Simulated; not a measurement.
PtS (P4₂/mmc, No. 131): band gap by level of theory

The reference, 0.8 eV (measured, room temperature, not corrected to a static lattice; as tabulated in Setten et al. (2017), arXiv:1709.07349), is not set against levels without spin–orbit coupling, which matters for this solid.

```
level (code)      value (eV)
----------------  ----------
HSE06           ___
PBE0           2.35
r²SCAN0        2.57
```

Problem. Some entries are withheld; supply them.

Solution. 
- HSE06, value (eV): 1.68

Computed values are for a static lattice. Levels without +SOC have no spin–orbit coupling; where heavier elements are present it shifts gaps, mostly down, and can invert bands.  Values are at the PBEsol cell. Cutoffs differ between the levels. The program's density-functional and Hartree–Fock values are scalar-relativistic unless marked +SOC, with PAW data made under PBE.
